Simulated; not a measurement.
# SiPN+ (doublet): one geometry, many settings

Aim: run SiPN+ (doublet) at one geometry under a spread of methods and options, and see what each costs and gives.

The runs use an electronic-structure code, Gaussian basis; the settings change from run to run.

25 further runs of the same task are left out: 8 for a known fault of the program, 8 that didn't finish, 9 set aside as unsound or not needed.

### 1 The system

The geometry is a PBE0/def2-TZVP stationary point (not a proven minimum) of the parent state, kept for this charge and spin.

3 atoms, charge 1, spin multiplicity 2.

Atoms are counted from 1 here; the program's logs count them from 0.

Bond lengths: P1–N2 1.566 Å, N2–Si3 1.632 Å. Angles: P1–N2–Si3 180.0°.

### 2 CCSD on ROHF/cc-pVDZ

Input file in.yaml:

```yaml
crystal:
  periodic: [false, false, false]
  atoms:
    - {symbol: P, position_ang: [0.000000, 0.000000, 1.588200]}
    - {symbol: N, position_ang: [0.000000, 0.000000, 0.021900]}
    - {symbol: Si, position_ang: [0.000000, 0.000000, -1.610100]}
basis:
  gaussian: {orbitals: cc-pVDZ}
total_charge: 1
magnetization: {spin_polarized: false, initial_magnetization: 1}
correlation: {method: ccsd, electrons: outside_noble_gas}
output: {forces: true}
```

On the command line:

```
$ dft run in.yaml --threads 1 --pin off --events-out ev --progress --plain --max-ram 2393MiB
```

Log, cut to the lines that bear on the results:

```text
Functional definition: HF
  name "HF"
  cite "Fock, Z. Phys. 61, 126 (1930) doi:10.1007/BF01340294"
  parent pbe
[...]
513 factors; integrals over basis functions are off by at most 9.1e-4 eV
[...]
mean field -18607.92936477 eV, -683.8287912479 hartree, gradient 3.3e-6 eV, S^2 0.750000; 5 other end points of the search recorded, 0 dependent functions left out
[...]
determinant -18607.92936477 eV, -683.8287912479 hartree, with singles and doubles -18617.16423421 eV, -684.1681664400 hartree
determinant -18603.01389133 eV, -683.6481509306 hartree, with singles and doubles -18611.79968905 eV, -683.9710230416 hartree
11 core orbitals not correlated: weight in the atoms' cores, before any rotation towards them, 1.000 or more for the frozen orbitals, at most 0.000 for the correlated occupied ones
reference -18607.92936477 eV, -683.8287912479 hartree; 7, 6 occupied and 32, 33 virtual orbitals, 513 factors
second order -8.40460469 eV of doubles, -0.07520489 eV of singles
cycle   1  -9.23379115 eV  change    1.1e-3 eV  update   2.8e-3
[...]
cycle   9  -9.23573240 eV  change    2.6e-6 eV  update   2.0e-6
[...]
Total energy: -18617.16509717 eV, -684.1681981533 hartree
Atom 0 at     0.000000     0.000000     1.588200 Å, force     0.000000    -0.000000     0.435147 eV/Å
Atom 1 at     0.000000     0.000000     0.021900 Å, force    -0.000000     0.000000     1.214694 eV/Å
Atom 2 at     0.000000     0.000000    -1.610100 Å, force     0.000000    -0.000000    -1.649841 eV/Å
Dipole moment:    -0.000000     0.000000    -0.146224 e Å
```

Wall time 3.6 s (1 thread of Intel Xeon 6975P-C, shared host).

From the report: correlation -9.2357 eV; T1 0.038; largest double amplitude 0.06.

### 3 HF/def2-mTZVP

in.yaml, as its differences from that of step 2:

```diff
@@ -7,6 +7,7 @@
 basis:
-  gaussian: {orbitals: cc-pVDZ}
+  gaussian: {orbitals: def2-mTZVP}
 total_charge: 1
 magnetization: {spin_polarized: false, initial_magnetization: 1}
-correlation: {method: ccsd, electrons: outside_noble_gas}
-output: {forces: true}
+hamiltonian: {xc: hf}
+accuracy: high
+output: {forces: true, orbitals: {seedname: orbitals}}
```

Same command.

Log, cut to the lines that bear on the results:

```text
Functional definition: HF
  name "HF"
  cite "Fock, Z. Phys. 61, 126 (1930) doi:10.1007/BF01340294"
  parent pbe
[...]
1016 factors; integrals over basis functions are off by at most 4.0e-9 eV
[...]
mean field -18608.66967179 eV, -683.8559970290 hartree, gradient 5.5e-8 eV, S^2 0.750000; 0 other end points of the search recorded, 0 dependent functions left out
[...]
reference -18608.66967179 eV, -683.8559970290 hartree; 18, 17 occupied and 45, 46 virtual orbitals, 1016 factors
Total energy: -18608.66967179 eV, -683.8559970290 hartree
Atom 0 at     0.000000     0.000000     1.588200 Å, force    -0.000000     0.000000    -1.180654 eV/Å
Atom 1 at     0.000000     0.000000     0.021900 Å, force     0.000000    -0.000000     0.288925 eV/Å
Atom 2 at     0.000000     0.000000    -1.610100 Å, force    -0.000000     0.000000     0.891729 eV/Å
Dipole moment:     0.000000     0.000000    -0.259176 e Å
```

Wall time 1.1 s (1 thread of Intel Xeon 6975P-C, shared host).

### 4 NEVPT4(SD)(7,6)/6-31G

Input file in.yaml:

```yaml
crystal:
  periodic: [false, false, false]
  atoms:
    - {symbol: P, position_ang: [0.000000, 0.000000, 1.588200]}
    - {symbol: N, position_ang: [0.000000, 0.000000, 0.021900]}
    - {symbol: Si, position_ang: [0.000000, 0.000000, -1.610100]}
basis:
  gaussian: {orbitals: 6-31G}
total_charge: 1
magnetization: {spin_polarized: false, initial_magnetization: 1}
correlation: {method: fic_nevpt4_sd, electrons: valence, active_space: {window: {electrons: 7, orbitals: 6}}}
```

Launched as before.

Log, cut to the lines that bear on the results:

```text
Functional definition: HF
  name "HF"
  cite "Fock, Z. Phys. 61, 126 (1930) doi:10.1007/BF01340294"
  parent pbe
[...]
412 factors; integrals over basis functions are off by at most 8.9e-5 eV
[...]
mean field -18604.77443646 eV, -683.7128497708 hartree, gradient 3.2e-6 eV, S^2 0.750000; 6 other end points of the search recorded, 0 dependent functions left out
reference -18604.77443646 eV, -683.7128497708 hartree; 18, 17 occupied and 17, 18 virtual orbitals, 412 factors
state -18606.32369929 eV, -683.7697841298 hartree
state -18606.32369929 eV, -683.7697841298 hartree; corrected -18610.47539188 eV, -683.9223560181 hartree
state -18606.27759246 eV, -683.7680897349 hartree
state -18606.27759246 eV, -683.7680897349 hartree; corrected -18610.48154154 eV, -683.9225820140 hartree
state -18606.27759246 eV, -683.7680897349 hartree; corrected -18610.48154154 eV, -683.9225820140 hartree
WARN: the results are in doubt because another end's mean lies 0.046 eV lower, and its corrected mean 0.006 eV higher
Total energy: -18610.48154154 eV, -683.9225820140 hartree
In doubt: another end's mean lies 0.046 eV lower, and its corrected mean 0.006 eV higher
```

Run time: 2.4 s. Hardware: 1 thread of Intel Xeon 6975P-C, shared host.

From the report: 76 determinants; active occupations 1.99, 1.95, 1.95, 1.00, 0.05, 0.05. The program marks this result as in doubt; its last lines say why.

### 5 BCCD/cc-pVDZ

Input file in.yaml:

```yaml
crystal:
  periodic: [false, false, false]
  atoms:
    - {symbol: P, position_ang: [0.000000, 0.000000, 1.588200]}
    - {symbol: N, position_ang: [0.000000, 0.000000, 0.021900]}
    - {symbol: Si, position_ang: [0.000000, 0.000000, -1.610100]}
basis:
  gaussian: {orbitals: cc-pVDZ}
total_charge: 1
magnetization: {spin_polarized: false, initial_magnetization: 1}
hamiltonian: {xc: {name: B3LYP}}
correlation: {method: bccd, electrons: valence}
```

Same command.

Log, cut to the lines that bear on the results:

```text
Functional definition: B3LYP
  name "B3LYP"
  cite "Stephens, Devlin, Chabalowski & Frisch, J. Phys. Chem. 98, 11623 (1994) doi:10.1021/j100096a001"
  cite "Becke, Phys. Rev. A 38, 3098 (1988) doi:10.1103/PhysRevA.38.3098"
  cite "Lee, Yang & Parr, Phys. Rev. B 37, 785 (1988) doi:10.1103/PhysRevB.37.785"
  cite "Vosko, Wilk & Nusair, Can. J. Phys. 58, 1200 (1980) doi:10.1139/p80-159"
[...]
513 factors; integrals over basis functions are off by at most 9.1e-4 eV
[...]
mean field -18648.02217780 eV, -685.3021749509 hartree, gradient 6.3e-6 eV, S^2 0.750000; 1 other end points of the search recorded, 0 dependent functions left out
[...]
11 core orbitals not correlated: weight in the atoms' cores, before any rotation towards them, 1.000 or more for the frozen orbitals, at most 0.000 for the correlated occupied ones
reference -18607.32292191 eV, -683.8065048838 hartree; 7, 6 occupied and 32, 33 virtual orbitals, 513 factors
second order -9.14616281 eV of doubles, -0.40899406 eV of singles
cycle   1  -9.16192914 eV  change    3.9e-1 eV  update   1.2e-1
[...]
cycle  13  -9.71446733 eV  change   -1.1e-5 eV  update   1.1e-5
Total energy: -18617.03738924 eV, -684.1635049735 hartree
```

Wall time 2.8 s (1 thread of Intel Xeon 6975P-C, shared host).

From the report: correlation -9.7145 eV; largest double amplitude 0.06.

### 6 BCCD(T)/cc-pVDZ

in.yaml, as its differences from that of step 5:

```diff
@@ -10,3 +10,5 @@
 magnetization: {spin_polarized: false, initial_magnetization: 1}
-hamiltonian: {xc: {name: B3LYP}}
-correlation: {method: bccd, electrons: valence}
+hamiltonian: {xc: {name: r2SCAN}}
+correlation: {method: bccd_t, electrons: valence, diis_vectors: 4}
+accuracy: high
+scf: {omitted_lower_state_checks: [cluster_reference]}
```

The command is unchanged.

Log, cut to the lines that bear on the results:

```text
Functional definition: r2SCAN
  name "r2SCAN"
  cite "Furness, Kaplan, Ning, Perdew & Sun, J. Phys. Chem. Lett. 11, 8208 (2020) doi:10.1021/acs.jpclett.0c02405"
  cite "Furness, Kaplan, Ning, Perdew & Sun, J. Phys. Chem. Lett. 11, 9248 (2020) doi:10.1021/acs.jpclett.0c03077"
  parent r2scan
[...]
999 factors; integrals over basis functions are off by at most 4.0e-9 eV
[...]
mean field -18644.57329379 eV, -685.1754308010 hartree, gradient 2.5e-8 eV, S^2 0.750000; 1 other end points of the search recorded, 0 dependent functions left out
11 core orbitals not correlated: weight in the atoms' cores, before any rotation towards them, 1.000 or more for the frozen orbitals, at most 0.000 for the correlated occupied ones
reference -18607.29761432 eV, -683.8055748469 hartree; 7, 6 occupied and 32, 33 virtual orbitals, 999 factors
second order -9.20087457 eV of doubles, -0.41859660 eV of singles
cycle   1  -9.20491013 eV  change    4.1e-1 eV  update   1.3e-1
[...]
cycle  33  -9.76577551 eV  change  -7.6e-11 eV  update  9.5e-10
perturbative correction -0.46589330 eV, -0.0171212631 hartree
Total energy: -18617.52928313 eV, -684.1815817406 hartree
Checks for a lower state left out: cluster_reference
```

It took 12 s on 1 thread of Intel Xeon 6975P-C, shared host; peak memory 0.26 GiB.

From the report: correlation -10.2317 eV; largest double amplitude 0.06.

### 7 All runs side by side

Where basis and cores are those of an earlier UCCSDT(Q)/cc-pVDZ run (-18617.6825 eV), and the state is the same kind, the miss against it is given. † marks a result that the program doubts.

```csv
level,correlated,functions,energy (eV),from UCCSDT(Q) (meV),time
CCSD on ROHF/cc-pVDZ,outside noble gas,50,-18617.1651,517.4,3.6 s
HF/def2-mTZVP,,63,-18608.6697,,1.1 s
"NEVPT4(SD)(7,6)/6-31G †",valence,35,-18610.4815,,2.4 s
BCCD/cc-pVDZ (on B3LYP orbitals),valence,50,-18617.0374,645.1,2.8 s
BCCD(T)/cc-pVDZ (on r2SCAN orbitals),valence,50,-18617.5293,153.2,12 s
```

### 8 Summary of results

```
quantity                                       value
    runs                                           5
quickest                        HF/def2-mTZVP, 1.1 s
 slowest  BCCD(T)/cc-pVDZ (on r2SCAN orbitals), 12 s
```

Total energies in different bases, with other cores or another treatment of relativity can't be set against each other. BCCD(T)/cc-pVDZ (on r2SCAN orbitals) took 11 times as long as HF/def2-mTZVP; the jobs differ in more than the method. Among the correlated runs with a miss given, it spans +153 to +645 meV. Cores frozen from Kohn-Sham orbitals shift the total energy.
